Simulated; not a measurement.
**MgSiH2 (triplet): HSE06, B2PLYP, RPA-PBE over a scan of the scale of all distances, 6-31G**

Aim: run MgSiH2 (triplet) with these functionals over a scan of the scale of all distances, and hold them against the top wave-function level at the same points.

Method: 6-31G, all electrons in the functionals, frozen cores in the correlation of double hybrids and RPA; program: unnamed code, Gaussian basis.

To be run: HSE06, B2PLYP, RPA-PBE, at 0.871; 1.000; 1.127; 1.317; 1.526; 1.733; 1.981; 2.378.

23 further runs of the same task are left out: 4 for a known fault of the program, 13 that didn't finish, 6 set aside as unsound or not needed. Runs told in other sessions of the task aren't counted.

## Step 1: The geometry

The geometry derives from a PBE0/def2-TZVP stationary point (not a proven minimum). All distances are scaled together.

4 atoms, charge 0, spin multiplicity 3.

Atoms are counted from 1 here; the program's logs count them from 0.

Bond lengths: Si1–Mg2 2.503 Å, Si1–H3 1.500 Å, Mg2–H4 1.699 Å. Angles: Mg2–Si1–H3 130.3°, Si1–Mg2–H4 174.9°.

No dispersion term is added. HSE06 is the plane-wave form.

The geometry shown and the zero of energy belong to the point 1.000. The yardstick, FCI, and other wave-function levels (R restricted, U unrestricted, valence and pair active spaces) come from earlier runs.

## Step 2: HSE06, 0.871

File in.yaml:

```yaml
crystal:
  periodic: [false, false, false]
  atoms:
    - {symbol: Si, position_ang: [0.000000, -0.072486, 1.023562]}
    - {symbol: Mg, position_ang: [0.000000, 0.047580, -1.153314]}
    - {symbol: H, position_ang: [0.000000, 0.876239, 1.921707]}
    - {symbol: H, position_ang: [0.000000, -0.003790, -2.632016]}
basis:
  gaussian: {orbitals: 6-31G}
magnetization: {spin_polarized: true, initial_magnetization: 2}
hamiltonian: {xc: {name: HSE06}}
```

The run is started by

```bash
dft run in.yaml --threads 1 --pin off --events-out ev --progress --plain --max-ram 2393MiB
```

Output:

```text
Functional definition: HSE06
  name "HSE06"
  cite "Heyd, Scuseria & Ernzerhof, J. Chem. Phys. 118, 8207 (2003) doi:10.1063/1.1564060"
  cite "Krukau, Vydrov, Izmaylov & Scuseria, J. Chem. Phys. 125, 224106 (2006) doi:10.1063/1.2404663"
  cite "Heyd & Scuseria, J. Chem. Phys. 120, 7274 (2004) doi:10.1063/1.1668634"
  cite "Ernzerhof & Perdew, J. Chem. Phys. 109, 3313 (1998) doi:10.1063/1.476928"
  cite "Perdew, Burke & Ernzerhof, Phys. Rev. Lett. 77, 3865 (1996) doi:10.1103/PhysRevLett.77.3865"
  parent pbe
  parameter a = 0.25
  parameter omega = 0.11/bohr
  # The whole range is PBE's own exchange, as in plane waves. The composition of these papers is wPBEh.
  exchange = pbe_x - a*pbe_x_sr(omega) + a*exact_x_sr(omega)
  correlation = pbe_c
336 factors; integrals over basis functions are off by at most 1.5e-4 eV
70 factors; integrals over basis functions are off by at most 3.3e-6 eV
mean field evaluation 1: about -13341.9861 eV, gradient 8.2e0 eV
mean field evaluation 2: about -13342.4732 eV, gradient 4.3e0 eV
mean field evaluation 4: about -13342.6770 eV, gradient 1.9e-1 eV
mean field evaluation 8: about -13342.6853 eV, gradient 2.8e-3 eV
mean field -13342.68526456 eV, -490.3346394757 hartree, gradient 3.7e-5 eV, S^2 2.005209; 0 other end points of the search recorded, 0 dependent functions left out
reference -13342.68531164 eV, -490.3346412060 hartree; 15, 13 occupied and 15, 17 virtual orbitals, 336 factors
Total energy: -13342.68531164 eV, -490.3346412060 hartree
```

It took 1.1 s on 1 thread of Arm Neoverse V2, shared host.

From the report: ⟨S²⟩ of the determinant 2.005 (pure triplet: 2.00).

## Step 3: HSE06, 1.000

File in.yaml:

```yaml
crystal:
  periodic: [false, false, false]
  atoms:
    - {symbol: Si, position_ang: [0.000000, -0.083222, 1.175157]}
    - {symbol: Mg, position_ang: [0.000000, 0.054627, -1.324126]}
    - {symbol: H, position_ang: [0.000000, 1.006015, 2.206323]}
    - {symbol: H, position_ang: [0.000000, -0.004351, -3.021832]}
basis:
  gaussian: {orbitals: 6-31G}
magnetization: {spin_polarized: true, initial_magnetization: 2}
hamiltonian: {xc: {name: HSE06}}
```

The command is unchanged.

Output, shortened:

```text
Functional definition: HSE06
  name "HSE06"
  cite "Heyd, Scuseria & Ernzerhof, J. Chem. Phys. 118, 8207 (2003) doi:10.1063/1.1564060"
  cite "Krukau, Vydrov, Izmaylov & Scuseria, J. Chem. Phys. 125, 224106 (2006) doi:10.1063/1.2404663"
  cite "Heyd & Scuseria, J. Chem. Phys. 120, 7274 (2004) doi:10.1063/1.1668634"
  cite "Ernzerhof & Perdew, J. Chem. Phys. 109, 3313 (1998) doi:10.1063/1.476928"
  cite "Perdew, Burke & Ernzerhof, Phys. Rev. Lett. 77, 3865 (1996) doi:10.1103/PhysRevLett.77.3865"
  parent pbe
[...]
  # The whole range is PBE's own exchange, as in plane waves. The composition of these papers is wPBEh.
[...]
336 factors; integrals over basis functions are off by at most 2.0e-4 eV
72 factors; integrals over basis functions are off by at most 3.4e-6 eV
[...]
mean field -13344.10730799 eV, -490.3868986079 hartree, gradient 2.2e-5 eV, S^2 2.005055; 0 other end points of the search recorded, 0 dependent functions left out
reference -13344.10735618 eV, -490.3869003786 hartree; 15, 13 occupied and 15, 17 virtual orbitals, 336 factors
Total energy: -13344.10735618 eV, -490.3869003786 hartree
```

Wall time 1.1 s (1 thread of Arm Neoverse V2, shared host).

From the report: ⟨S²⟩ of the determinant 2.005 (pure triplet: 2.00).

## Step 4: HSE06, 1.127

File in.yaml:

```yaml
crystal:
  periodic: [false, false, false]
  atoms:
    - {symbol: Si, position_ang: [0.000000, -0.093791, 1.324402]}
    - {symbol: Mg, position_ang: [0.000000, 0.061565, -1.492290]}
    - {symbol: H, position_ang: [0.000000, 1.133779, 2.486526]}
    - {symbol: H, position_ang: [0.000000, -0.004903, -3.405605]}
basis:
  gaussian: {orbitals: 6-31G}
magnetization: {spin_polarized: true, initial_magnetization: 2}
hamiltonian: {xc: {name: HSE06}}
```

Same command.

Output, shortened:

```text
Functional definition: HSE06
  name "HSE06"
  cite "Heyd, Scuseria & Ernzerhof, J. Chem. Phys. 118, 8207 (2003) doi:10.1063/1.1564060"
  cite "Krukau, Vydrov, Izmaylov & Scuseria, J. Chem. Phys. 125, 224106 (2006) doi:10.1063/1.2404663"
  cite "Heyd & Scuseria, J. Chem. Phys. 120, 7274 (2004) doi:10.1063/1.1668634"
  cite "Ernzerhof & Perdew, J. Chem. Phys. 109, 3313 (1998) doi:10.1063/1.476928"
  cite "Perdew, Burke & Ernzerhof, Phys. Rev. Lett. 77, 3865 (1996) doi:10.1103/PhysRevLett.77.3865"
  parent pbe
[...]
  # The whole range is PBE's own exchange, as in plane waves. The composition of these papers is wPBEh.
[...]
336 factors; integrals over basis functions are off by at most 2.2e-4 eV
72 factors; integrals over basis functions are off by at most 3.9e-6 eV
[...]
mean field -13343.61993103 eV, -490.3689878349 hartree, gradient 2.8e-5 eV, S^2 2.004740; 0 other end points of the search recorded, 0 dependent functions left out
reference -13343.61997772 eV, -490.3689895508 hartree; 15, 13 occupied and 15, 17 virtual orbitals, 336 factors
Total energy: -13343.61997772 eV, -490.3689895508 hartree
```

Wall time 1.1 s (1 thread of Arm Neoverse V2, shared host).

From the report: ⟨S²⟩ of the determinant 2.005 (pure triplet: 2.00).

From 1.000: +11.2 kcal/mol.

## Step 5: HSE06, 1.317

File in.yaml:

```yaml
crystal:
  periodic: [false, false, false]
  atoms:
    - {symbol: Si, position_ang: [0.000000, -0.109603, 1.547682]}
    - {symbol: Mg, position_ang: [0.000000, 0.071944, -1.743874]}
    - {symbol: H, position_ang: [0.000000, 1.324922, 2.905727]}
    - {symbol: H, position_ang: [0.000000, -0.005730, -3.979753]}
basis:
  gaussian: {orbitals: 6-31G}
magnetization: {spin_polarized: true, initial_magnetization: 2}
hamiltonian: {xc: {name: HSE06}}
```

The command is unchanged.

Output, shortened:

```text
Functional definition: HSE06
  name "HSE06"
  cite "Heyd, Scuseria & Ernzerhof, J. Chem. Phys. 118, 8207 (2003) doi:10.1063/1.1564060"
  cite "Krukau, Vydrov, Izmaylov & Scuseria, J. Chem. Phys. 125, 224106 (2006) doi:10.1063/1.2404663"
  cite "Heyd & Scuseria, J. Chem. Phys. 120, 7274 (2004) doi:10.1063/1.1668634"
  cite "Ernzerhof & Perdew, J. Chem. Phys. 109, 3313 (1998) doi:10.1063/1.476928"
  cite "Perdew, Burke & Ernzerhof, Phys. Rev. Lett. 77, 3865 (1996) doi:10.1103/PhysRevLett.77.3865"
  parent pbe
[...]
  # The whole range is PBE's own exchange, as in plane waves. The composition of these papers is wPBEh.
[...]
336 factors; integrals over basis functions are off by at most 1.9e-4 eV
72 factors; integrals over basis functions are off by at most 3.6e-6 eV
[...]
mean field -13341.85598177 eV, -490.3041638951 hartree, gradient 2.8e-5 eV, S^2 2.024316; 7 other end points of the search recorded, 0 dependent functions left out
reference -13341.85602766 eV, -490.3041655818 hartree; 15, 13 occupied and 15, 17 virtual orbitals, 336 factors
Total energy: -13341.85602766 eV, -490.3041655818 hartree
```

Wall time 2.5 s (1 thread of Arm Neoverse V2, shared host).

From the report: ⟨S²⟩ of the determinant 2.024 (pure triplet: 2.00).

From 1.000: +51.9 kcal/mol.

## Step 6: HSE06, 1.526

File in.yaml:

```yaml
crystal:
  periodic: [false, false, false]
  atoms:
    - {symbol: Si, position_ang: [0.000000, -0.126997, 1.793289]}
    - {symbol: Mg, position_ang: [0.000000, 0.083361, -2.020616]}
    - {symbol: H, position_ang: [0.000000, 1.535179, 3.366849]}
    - {symbol: H, position_ang: [0.000000, -0.006639, -4.611316]}
basis:
  gaussian: {orbitals: 6-31G}
magnetization: {spin_polarized: true, initial_magnetization: 2}
hamiltonian: {xc: {name: HSE06}}
```

The command is unchanged.

Output, shortened:

```text
Functional definition: HSE06
  name "HSE06"
  cite "Heyd, Scuseria & Ernzerhof, J. Chem. Phys. 118, 8207 (2003) doi:10.1063/1.1564060"
  cite "Krukau, Vydrov, Izmaylov & Scuseria, J. Chem. Phys. 125, 224106 (2006) doi:10.1063/1.2404663"
  cite "Heyd & Scuseria, J. Chem. Phys. 120, 7274 (2004) doi:10.1063/1.1668634"
  cite "Ernzerhof & Perdew, J. Chem. Phys. 109, 3313 (1998) doi:10.1063/1.476928"
  cite "Perdew, Burke & Ernzerhof, Phys. Rev. Lett. 77, 3865 (1996) doi:10.1103/PhysRevLett.77.3865"
  parent pbe
[...]
  # The whole range is PBE's own exchange, as in plane waves. The composition of these papers is wPBEh.
[...]
336 factors; integrals over basis functions are off by at most 1.8e-4 eV
73 factors; integrals over basis functions are off by at most 3.9e-6 eV
[...]
mean field -13340.09131525 eV, -490.2393135969 hartree, gradient 7.1e-6 eV, S^2 2.121297; 6 other end points of the search recorded, 0 dependent functions left out
reference -13340.09136093 eV, -490.2393152756 hartree; 15, 13 occupied and 15, 17 virtual orbitals, 336 factors
Total energy: -13340.09136093 eV, -490.2393152756 hartree
```

Run time: 2.7 s. Hardware: 1 thread of Arm Neoverse V2, shared host.

From the report: ⟨S²⟩ of the determinant 2.121 (pure triplet: 2.00).

From 1.000: +92.6 kcal/mol.

## Step 7: HSE06, 1.733

File in.yaml:

```yaml
crystal:
  periodic: [false, false, false]
  atoms:
    - {symbol: Si, position_ang: [0.000000, -0.144224, 2.036547]}
    - {symbol: Mg, position_ang: [0.000000, 0.094669, -2.294711]}
    - {symbol: H, position_ang: [0.000000, 1.743424, 3.823558]}
    - {symbol: H, position_ang: [0.000000, -0.007540, -5.236835]}
basis:
  gaussian: {orbitals: 6-31G}
magnetization: {spin_polarized: true, initial_magnetization: 2}
hamiltonian: {xc: {name: HSE06}}
```

Launched as before.

Output, shortened:

```text
Functional definition: HSE06
  name "HSE06"
  cite "Heyd, Scuseria & Ernzerhof, J. Chem. Phys. 118, 8207 (2003) doi:10.1063/1.1564060"
  cite "Krukau, Vydrov, Izmaylov & Scuseria, J. Chem. Phys. 125, 224106 (2006) doi:10.1063/1.2404663"
  cite "Heyd & Scuseria, J. Chem. Phys. 120, 7274 (2004) doi:10.1063/1.1668634"
  cite "Ernzerhof & Perdew, J. Chem. Phys. 109, 3313 (1998) doi:10.1063/1.476928"
  cite "Perdew, Burke & Ernzerhof, Phys. Rev. Lett. 77, 3865 (1996) doi:10.1103/PhysRevLett.77.3865"
  parent pbe
[...]
  # The whole range is PBE's own exchange, as in plane waves. The composition of these papers is wPBEh.
[...]
336 factors; integrals over basis functions are off by at most 2.5e-4 eV
74 factors; integrals over basis functions are off by at most 3.9e-6 eV
[...]
mean field -13338.97147460 eV, -490.1981602120 hartree, gradient 4.5e-6 eV, S^2 2.421832; 9 other end points of the search recorded, 0 dependent functions left out
reference -13338.97152165 eV, -490.1981619409 hartree; 15, 13 occupied and 15, 17 virtual orbitals, 336 factors
Total energy: -13338.97152165 eV, -490.1981619409 hartree
```

It took 3.9 s on 1 thread of Arm Neoverse V2, shared host.

From the report: ⟨S²⟩ of the determinant 2.422 (pure triplet: 2.00).

From 1.000: +118.4 kcal/mol.

## Step 8: HSE06, 1.981

File in.yaml:

```yaml
crystal:
  periodic: [false, false, false]
  atoms:
    - {symbol: Si, position_ang: [0.000000, -0.164863, 2.327986]}
    - {symbol: Mg, position_ang: [0.000000, 0.108216, -2.623094]}
    - {symbol: H, position_ang: [0.000000, 1.992916, 4.370726]}
    - {symbol: H, position_ang: [0.000000, -0.008619, -5.986249]}
basis:
  gaussian: {orbitals: 6-31G}
magnetization: {spin_polarized: true, initial_magnetization: 2}
hamiltonian: {xc: {name: HSE06}}
```

Launched as before.

Output, shortened:

```text
Functional definition: HSE06
  name "HSE06"
  cite "Heyd, Scuseria & Ernzerhof, J. Chem. Phys. 118, 8207 (2003) doi:10.1063/1.1564060"
  cite "Krukau, Vydrov, Izmaylov & Scuseria, J. Chem. Phys. 125, 224106 (2006) doi:10.1063/1.2404663"
  cite "Heyd & Scuseria, J. Chem. Phys. 120, 7274 (2004) doi:10.1063/1.1668634"
  cite "Ernzerhof & Perdew, J. Chem. Phys. 109, 3313 (1998) doi:10.1063/1.476928"
  cite "Perdew, Burke & Ernzerhof, Phys. Rev. Lett. 77, 3865 (1996) doi:10.1103/PhysRevLett.77.3865"
  parent pbe
[...]
  # The whole range is PBE's own exchange, as in plane waves. The composition of these papers is wPBEh.
[...]
337 factors; integrals over basis functions are off by at most 4.0e-4 eV
74 factors; integrals over basis functions are off by at most 3.8e-6 eV
[...]
mean field -13338.34587876 eV, -490.1751699889 hartree, gradient 3.9e-6 eV, S^2 2.746238; 15 other end points of the search recorded, 0 dependent functions left out
reference -13338.34592841 eV, -490.1751718135 hartree; 15, 13 occupied and 15, 17 virtual orbitals, 337 factors
Total energy: -13338.34592841 eV, -490.1751718135 hartree
```

It took 10 s on 1 thread of Arm Neoverse V2, shared host.

From the report: ⟨S²⟩ of the determinant 2.746 (pure triplet: 2.00). The determinant of HSE06 (⟨S²⟩ 2.75) is far from a pure spin state, so its energy mixes those of several spin states; that is harmless only where they are near-degenerate.

From 1.000: +132.9 kcal/mol.

## Step 9: HSE06, 2.378

File in.yaml:

```yaml
crystal:
  periodic: [false, false, false]
  atoms:
    - {symbol: Si, position_ang: [0.000000, -0.197902, 2.794523]}
    - {symbol: Mg, position_ang: [0.000000, 0.129903, -3.148772]}
    - {symbol: H, position_ang: [0.000000, 2.392304, 5.246636]}
    - {symbol: H, position_ang: [0.000000, -0.010346, -7.185917]}
basis:
  gaussian: {orbitals: 6-31G}
magnetization: {spin_polarized: true, initial_magnetization: 2}
hamiltonian: {xc: {name: HSE06}}
```

The command is unchanged.

Output, shortened:

```text
Functional definition: HSE06
  name "HSE06"
  cite "Heyd, Scuseria & Ernzerhof, J. Chem. Phys. 118, 8207 (2003) doi:10.1063/1.1564060"
  cite "Krukau, Vydrov, Izmaylov & Scuseria, J. Chem. Phys. 125, 224106 (2006) doi:10.1063/1.2404663"
  cite "Heyd & Scuseria, J. Chem. Phys. 120, 7274 (2004) doi:10.1063/1.1668634"
  cite "Ernzerhof & Perdew, J. Chem. Phys. 109, 3313 (1998) doi:10.1063/1.476928"
  cite "Perdew, Burke & Ernzerhof, Phys. Rev. Lett. 77, 3865 (1996) doi:10.1103/PhysRevLett.77.3865"
  parent pbe
[...]
  # The whole range is PBE's own exchange, as in plane waves. The composition of these papers is wPBEh.
[...]
338 factors; integrals over basis functions are off by at most 2.2e-4 eV
74 factors; integrals over basis functions are off by at most 4.1e-6 eV
[...]
mean field -13338.04712237 eV, -490.1641908939 hartree, gradient 8.8e-7 eV, S^2 2.948718; 14 other end points of the search recorded, 0 dependent functions left out
reference -13338.04717626 eV, -490.1641928745 hartree; 15, 13 occupied and 15, 17 virtual orbitals, 338 factors
Total energy: -13338.04717626 eV, -490.1641928745 hartree
```

It took 13 s on 1 thread of Arm Neoverse V2, shared host.

From the report: ⟨S²⟩ of the determinant 2.949 (pure triplet: 2.00). The determinant of HSE06 (⟨S²⟩ 2.95) is far from a pure spin state, so its energy mixes those of several spin states; that is harmless only where they are near-degenerate.

From 1.000: +139.8 kcal/mol.

## Step 10: B2PLYP, 0.871

File in.yaml:

```yaml
crystal:
  periodic: [false, false, false]
  atoms:
    - {symbol: Si, position_ang: [0.000000, -0.072486, 1.023562]}
    - {symbol: Mg, position_ang: [0.000000, 0.047580, -1.153314]}
    - {symbol: H, position_ang: [0.000000, 0.876239, 1.921707]}
    - {symbol: H, position_ang: [0.000000, -0.003790, -2.632016]}
basis:
  gaussian: {orbitals: 6-31G}
magnetization: {spin_polarized: true, initial_magnetization: 2}
hamiltonian: {xc: {name: B2PLYP}}
correlation: {electrons: outside_noble_gas}
```

The command is unchanged.

Output, shortened:

```text
Functional definition: B2PLYP
  name "B2PLYP"
  cite "Grimme, J. Chem. Phys. 124, 034108 (2006) doi:10.1063/1.2148954"
  cite "Becke, Phys. Rev. A 38, 3098 (1988) doi:10.1103/PhysRevA.38.3098"
  cite "Lee, Yang & Parr, Phys. Rev. B 37, 785 (1988) doi:10.1103/PhysRevB.37.785"
[...]
336 factors; integrals over basis functions are off by at most 1.5e-4 eV
[...]
mean field -13341.51219004 eV, -490.2915297822 hartree, gradient 2.9e-6 eV, S^2 2.006795; 0 other end points of the search recorded, 0 dependent functions left out
10 core orbitals not correlated: weight in the atoms' cores, before any rotation towards them, 1.000 or more for the frozen orbitals, at most 0.000 for the correlated occupied ones
reference -13341.51233684 eV, -490.2915351772 hartree; 5, 3 occupied and 15, 17 virtual orbitals, 336 factors
second order -1.62613306 eV of doubles, -0.00000000 eV of singles
Total energy: -13341.95139277 eV, -490.3076701849 hartree
```

Run time: 1 s. Hardware: 1 thread of Arm Neoverse V2, shared host.

From the report: ⟨S²⟩ of the determinant 2.007 (pure triplet: 2.00).

## Step 11: B2PLYP, 1.000

File in.yaml:

```yaml
crystal:
  periodic: [false, false, false]
  atoms:
    - {symbol: Si, position_ang: [0.000000, -0.083222, 1.175157]}
    - {symbol: Mg, position_ang: [0.000000, 0.054627, -1.324126]}
    - {symbol: H, position_ang: [0.000000, 1.006015, 2.206323]}
    - {symbol: H, position_ang: [0.000000, -0.004351, -3.021832]}
basis:
  gaussian: {orbitals: 6-31G}
magnetization: {spin_polarized: true, initial_magnetization: 2}
hamiltonian: {xc: {name: B2PLYP}}
correlation: {electrons: outside_noble_gas}
```

Same command.

Output, shortened:

```text
Functional definition: B2PLYP
  name "B2PLYP"
  cite "Grimme, J. Chem. Phys. 124, 034108 (2006) doi:10.1063/1.2148954"
  cite "Becke, Phys. Rev. A 38, 3098 (1988) doi:10.1103/PhysRevA.38.3098"
  cite "Lee, Yang & Parr, Phys. Rev. B 37, 785 (1988) doi:10.1103/PhysRevB.37.785"
[...]
336 factors; integrals over basis functions are off by at most 2.0e-4 eV
[...]
mean field -13342.90623428 eV, -490.3427599632 hartree, gradient 4.1e-6 eV, S^2 2.006521; 0 other end points of the search recorded, 0 dependent functions left out
10 core orbitals not correlated: weight in the atoms' cores, before any rotation towards them, 1.000 or more for the frozen orbitals, at most 0.000 for the correlated occupied ones
reference -13342.90638657 eV, -490.3427655596 hartree; 5, 3 occupied and 15, 17 virtual orbitals, 336 factors
second order -1.75599620 eV of doubles, -0.00000000 eV of singles
Total energy: -13343.38050554 eV, -490.3601891105 hartree
```

It took 1.1 s on 1 thread of Arm Neoverse V2, shared host.

From the report: ⟨S²⟩ of the determinant 2.007 (pure triplet: 2.00).

## Step 12: B2PLYP, 1.127

File in.yaml:

```yaml
crystal:
  periodic: [false, false, false]
  atoms:
    - {symbol: Si, position_ang: [0.000000, -0.093791, 1.324402]}
    - {symbol: Mg, position_ang: [0.000000, 0.061565, -1.492290]}
    - {symbol: H, position_ang: [0.000000, 1.133779, 2.486526]}
    - {symbol: H, position_ang: [0.000000, -0.004903, -3.405605]}
basis:
  gaussian: {orbitals: 6-31G}
magnetization: {spin_polarized: true, initial_magnetization: 2}
hamiltonian: {xc: {name: B2PLYP}}
correlation: {electrons: outside_noble_gas}
```

The command is unchanged.

Output, shortened:

```text
Functional definition: B2PLYP
  name "B2PLYP"
  cite "Grimme, J. Chem. Phys. 124, 034108 (2006) doi:10.1063/1.2148954"
  cite "Becke, Phys. Rev. A 38, 3098 (1988) doi:10.1103/PhysRevA.38.3098"
  cite "Lee, Yang & Parr, Phys. Rev. B 37, 785 (1988) doi:10.1103/PhysRevB.37.785"
[...]
336 factors; integrals over basis functions are off by at most 2.2e-4 eV
[...]
mean field -13342.36733754 eV, -490.3229558732 hartree, gradient 9.4e-6 eV, S^2 2.007095; 0 other end points of the search recorded, 0 dependent functions left out
10 core orbitals not correlated: weight in the atoms' cores, before any rotation towards them, 1.000 or more for the frozen orbitals, at most 0.000 for the correlated occupied ones
reference -13342.36749025 eV, -490.3229614853 hartree; 5, 3 occupied and 15, 17 virtual orbitals, 336 factors
second order -1.94611247 eV of doubles, -0.00000000 eV of singles
Total energy: -13342.89294062 eV, -490.3422714301 hartree
```

It took 1.1 s on 1 thread of Arm Neoverse V2, shared host.

From the report: ⟨S²⟩ of the determinant 2.007 (pure triplet: 2.00).

From 1.000: +11.2 kcal/mol.

(Continued in part 2 of 2.)
